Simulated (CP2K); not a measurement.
**C4H6 (cyclobutene) at HF/def2-SVP**

What is the vertical singlet–triplet gap of C4H6 (cyclobutene) at HF/def2-SVP? 

The results are computed with CP2K 2026.2.

**Experimental background.**

NIST CCCBDB quotes, for the gas: dipole moment 0.13 D.

The runs below are set against these values where they give the same quantity.

## 1. Starting point

The species is C4H6 (10 atoms), meant as a singlet with charge 0. As SMILES, `C1=CCC1`. The coordinates come from a PBE0-D4/def2-TZVP relaxation.

Bond lengths: C1–C2 1.334 Å, C2–C3 1.508 Å, C1–C4 1.508 Å, C3–C4 1.558 Å, C1–H5 1.084 Å, C2–H6 1.084 Å, C3–H7 1.093 Å, C3–H8 1.094 Å, C4–H9 1.093 Å, C4–H10 1.094 Å. Some angles: C1–C2–C3 94.3°, C2–C1–C4 94.3°, C2–C3–C4 85.7°, C1–C4–C3 85.7°, C1–C2–H6 133.5°, C3–C2–H6 132.2°, C2–C1–H5 133.5°, C4–C1–H5 132.2°, C2–C3–H7 115.8°, C2–C3–H8 115.8°.

## 2. A single-point energy at HF/def2-SVP

qs.inp

```
&GLOBAL
  PROJECT qs
  RUN_TYPE ENERGY
  PRINT_LEVEL MEDIUM
&END GLOBAL
&FORCE_EVAL
  METHOD QUICKSTEP
  &DFT
    BASIS_SET_FILE_NAME ./def2_svp.basis
    POTENTIAL_FILE_NAME POTENTIAL
    ! Quickstep
    &QS
      METHOD GAPW
      EPS_DEFAULT 1.0E-10
    &END QS
    ! real-space grids
    &MGRID
      CUTOFF 280
      REL_CUTOFF 50
      NGRIDS 4
    &END MGRID
    &POISSON
      PERIODIC NONE
      POISSON_SOLVER MULTIPOLE
    &END POISSON
    &SCF
      SCF_GUESS ATOMIC
      EPS_SCF 1.0E-06
      MAX_SCF 50
      &OT
        MINIMIZER DIIS
        PRECONDITIONER FULL_ALL
      &END OT
      &OUTER_SCF
        EPS_SCF 1.0E-06
        MAX_SCF 8
      &END OUTER_SCF
    &END SCF
    ! functional
    &XC
      &XC_FUNCTIONAL NONE
      &END XC_FUNCTIONAL
      &HF
        FRACTION 1
        &SCREENING
          EPS_SCHWARZ 1.0E-10
        &END SCREENING
        &MEMORY
          MAX_MEMORY 1050
        &END MEMORY
      &END HF
    &END XC
    &PRINT
      &MOMENTS
        PERIODIC F
        REFERENCE COM
        MAX_MOMENT 1
      &END MOMENTS
      &MO_CUBES
        NLUMO 5
        NHOMO -1
        WRITE_CUBE F
      &END MO_CUBES
      &LOWDIN ON
      &END LOWDIN
      &HIRSHFELD OFF
      &END HIRSHFELD
      &MO_MOLDEN ON
        NDIGITS 8
        NLUMO 5
      &END MO_MOLDEN
    &END PRINT
  &END DFT
  ! atoms, cell and kinds
  &SUBSYS
    &CELL
      ABC 10.9 10.8 9.7
      PERIODIC NONE
    &END CELL
    &COORD
      UNIT bohr
      C     -0.6236096     1.9095682    -0.7301902
      C     -2.0692501     0.2301686     0.4716756
      C      0.0296687    -1.6708958     0.7844253
      C      1.7183280     0.2910178    -0.6196412
      H     -0.9758546     3.7696257    -1.5134817
      H     -4.0392896     0.2107045     1.0336802
      H     -0.2244995    -3.4646239    -0.2091927
      H      0.5999880    -2.0709509     2.7298984
      H      3.2830212     1.0461524     0.4988877
      H      2.4585337    -0.3477096    -2.4402033
    &END COORD
    &TOPOLOGY
      &CENTER_COORDINATES
      &END CENTER_COORDINATES
    &END TOPOLOGY
    &KIND C
      BASIS_SET def2-SVP
      POTENTIAL ALL
      LEBEDEV_GRID 194
      RADIAL_GRID 100
    &END KIND
    &KIND H
      BASIS_SET def2-SVP
      POTENTIAL ALL
      LEBEDEV_GRID 194
      RADIAL_GRID 100
    &END KIND
  &END SUBSYS
&END FORCE_EVAL
```

Run with:

```
$ OMP_NUM_THREADS=1 cp2k.psmp -i qs.inp > qs.out 2>&1
```

What it wrote:

```text
CP2K| version string:                                       CP2K version 2026.2
[...]
 GLOBAL| Method name                                                        CP2K
[...]
 GLOBAL| Run type                                                         ENERGY
[...]
 DFT| Spin restricted Kohn-Sham (RKS) calculation                            RKS
 DFT| Multiplicity                                                             1
[...]
 DFT| Charge                                                                   0
[...]
 QS| Method:                                                                GAPW
[...]
 QS| Density cutoff [a.u.]:                                                140.0
[...]
 QS| Relative density cutoff [a.u.]:                                        25.0
[...]
                             - Atoms:                                         10
[...]
                             - Spherical basis functions:                     86
[...]
 Number of electrons:                                                         30
[...]
     1 OT DIIS     0.15E+00    1.8     0.37918079      -140.8743938198 -1.41E+02
[...]
    44 OT DIIS     0.15E+00    0.4     0.00000093      -154.7868632767 -8.59E-10
  *** SCF run converged in    44 steps ***
[...]
  Overlap energy of the core charge distribution:               0.00001007429432
  Self energy of the core charge distribution:               -124.91383022942121
  Core Hamiltonian energy:                                    -26.34926704767612
  Hartree energy:                                              51.26277429042415
  Exchange-correlation energy:                                  0.00000000000000
  Hartree-Fock Exchange energy:                               -22.83711749247408
[...]
                     Mulliken Population Analysis
 #  Atom  Element  Kind  Atomic population                           Net charge
       1     C        1          6.109494                             -0.109494
       2     C        1          6.109343                             -0.109343
       3     C        1          6.016722                             -0.016722
       4     C        1          6.016725                             -0.016725
       5     H        2          0.962357                              0.037643
       6     H        2          0.962321                              0.037679
       7     H        2          0.955850                              0.044150
       8     H        2          0.955596                              0.044404
       9     H        2          0.955864                              0.044136
      10     H        2          0.955727                              0.044273
 # Total charge                             30.000000                  0.000000
[...]
  Dipole moment [Debye]
    X=  0.6244183E-01 Y= -0.5107318E-01 Z=  0.7214368E-02  Total=      0.0809907
[...]
 HOMO - LUMO gap [eV] :   14.345085
 ENERGY| Total FORCE_EVAL ( QS ) energy [hartree]           -154.786863276745294
[...]
```

Wall time 23 s (1 thread of Arm Neoverse V2, shared host); peak memory 0.62 GiB.

## 3. The triplet at the same level

qs.inp

```
&GLOBAL
 PROJECT qs
 RUN_TYPE ENERGY
 PRINT_LEVEL MEDIUM
&END GLOBAL
&FORCE_EVAL
 METHOD Quickstep
 &DFT
  BASIS_SET_FILE_NAME ./def2_svp.basis
  POTENTIAL_FILE_NAME POTENTIAL
  CHARGE 0
  MULTIPLICITY 3
  UKS T
  &QS
   METHOD GAPW
   EPS_DEFAULT 1.0E-10
  &END QS
  &MGRID
   CUTOFF 280
   REL_CUTOFF 50
   NGRIDS 4
  &END MGRID
  &POISSON
   PERIODIC NONE
   POISSON_SOLVER MULTIPOLE
  &END POISSON
  &SCF
   SCF_GUESS ATOMIC
   EPS_SCF 1.0E-06
   MAX_SCF 40
   &OT ON
    MINIMIZER DIIS
    PRECONDITIONER FULL_SINGLE_INVERSE
   &END OT
   &OUTER_SCF
    EPS_SCF 1.0E-06
    MAX_SCF 8
   &END OUTER_SCF
  &END SCF
  &XC
   &XC_FUNCTIONAL NONE
   &END XC_FUNCTIONAL
   &HF
    FRACTION 1
    &SCREENING
     EPS_SCHWARZ 1.0E-10
     SCREEN_ON_INITIAL_P F
    &END SCREENING
    &INTERACTION_POTENTIAL
     POTENTIAL_TYPE COULOMB
    &END INTERACTION_POTENTIAL
    &MEMORY
     MAX_MEMORY 1050
    &END MEMORY
   &END HF
  &END XC
  &PRINT
   &MOMENTS
    PERIODIC F
    REFERENCE COM
    MAX_MOMENT 1
   &END MOMENTS
   &MO_CUBES
    NLUMO 3
    NHOMO -1
    WRITE_CUBE F
   &END MO_CUBES
   &LOWDIN ON
   &END LOWDIN
   &HIRSHFELD OFF
   &END HIRSHFELD
  &END PRINT
 &END DFT
 &SUBSYS
  &CELL
   ABC [angstrom] 10.9 10.8 9.7
   PERIODIC NONE
  &END CELL
  &COORD
   SCALED T
   C    0.48808257   0.58609259   0.45226289
   C    0.41789908   0.50380556   0.51782990
   C    0.51979817   0.41065741   0.53489175
   C    0.60177982   0.50678704   0.45829381
   H    0.47098165   0.67723148   0.40953093
   H    0.32225688   0.50285185   0.54848969
   H    0.50745872   0.32276852   0.48068557
   H    0.54748624   0.39105556   0.64102577
   H    0.67774312   0.54378704   0.51931443
   H    0.63771560   0.47549074   0.35897423
  &END COORD
  &KIND C
   BASIS_SET def2-SVP
   POTENTIAL ALL
   LEBEDEV_GRID 194
   RADIAL_GRID 100
  &END KIND
  &KIND H
   BASIS_SET def2-SVP
   POTENTIAL ALL
   LEBEDEV_GRID 194
   RADIAL_GRID 100
  &END KIND
 &END SUBSYS
&END FORCE_EVAL
```

Run with:

```
$ OMP_NUM_THREADS=1 cp2k.psmp qs.inp > qs.out
```

What it wrote:

```text
CP2K| version string:                                       CP2K version 2026.2
[...]
 GLOBAL| Method name                                                        CP2K
[...]
 GLOBAL| Run type                                                         ENERGY
[...]
 DFT| Spin unrestricted (spin-polarized) Kohn-Sham calculation               UKS
 DFT| Multiplicity                                                             3
[...]
 DFT| Charge                                                                   0
[...]
 QS| Method:                                                                GAPW
[...]
 QS| Density cutoff [a.u.]:                                                140.0
[...]
 QS| Relative density cutoff [a.u.]:                                        25.0
[...]
                             - Atoms:                                         10
[...]
                             - Spherical basis functions:                     86
[...]
 Number of electrons:                                                         16
[...]
     1 OT DIIS     0.80E-01    2.0     0.22246072      -143.7807715250 -1.44E+02
[...]
    26 OT DIIS     0.80E-01    0.7     0.00000098      -154.6615791105 -8.22E-10
  *** SCF run converged in    26 steps ***
[...]
  Overlap energy of the core charge distribution:               0.00001007429991
  Self energy of the core charge distribution:               -124.91383022942121
  Core Hamiltonian energy:                                    -25.95041546353911
  Hartree energy:                                              51.04179475507966
  Exchange-correlation energy:                                  0.00000000000000
  Hartree-Fock Exchange energy:                               -22.96110531045678
[...]
                     Mulliken Population Analysis
 #  Atom  Element  Kind  Atomic population (alpha,beta) Net charge  Spin moment
       1     C        1         3.653596     2.454813    -0.108409     1.198783
       2     C        1         3.653598     2.454810    -0.108407     1.198788
       3     C        1         2.917868     3.114301    -0.032169    -0.196433
       4     C        1         2.917870     3.114317    -0.032187    -0.196447
       5     H        2         0.433577     0.525458     0.040965    -0.091881
       6     H        2         0.433587     0.525473     0.040939    -0.091886
       7     H        2         0.497489     0.452728     0.049783     0.044761
       8     H        2         0.497388     0.452627     0.049984     0.044761
       9     H        2         0.497546     0.452783     0.049671     0.044763
      10     H        2         0.497480     0.452690     0.049830     0.044790
 # Total charge and spin       16.000000    14.000000     0.000000     2.000000
[...]
  Dipole moment [Debye]
    X=  0.1608214E+00 Y= -0.1290247E+00 Z=  0.1651481E-01  Total=      0.2068421
[...]
 HOMO - LUMO gap [eV] :   13.783951
 ENERGY| Total FORCE_EVAL ( QS ) energy [hartree]           -154.661579110465368
[...]
```

It took 80 s on 1 thread of Arm Neoverse V2, shared host; peak memory 0.65 GiB.

## 4. Results

Level: HF/def2-SVP.

| quantity | value |
| --- | --- |
| singlet: total energy | -154.78686 Eh |
| singlet: dipole moment | 0.08 D |
| singlet: HOMO energy | -9.59 eV |
| singlet: LUMO energy | 4.76 eV |
| singlet: HOMO–LUMO gap | 14.35 eV |
| triplet: total energy | -154.66158 Eh |
| triplet: dipole moment | 0.21 D |
| triplet: HOMO energy (highest over α and β) | -6.12 eV |
| triplet: LUMO energy (lowest over α and β) | 1.54 eV |
| triplet: ⟨S²⟩ | 2.023 |
| vertical energy of the triplet above the singlet | 3.409 eV |

At this shape the triplet lies 3.41 eV (329 kJ/mol) above the singlet. At HF/def2-SVP: Experiment gives 0.13 D for the dipole moment (NIST CCCBDB), so the computed value is 0.05 D (38 %) too low.
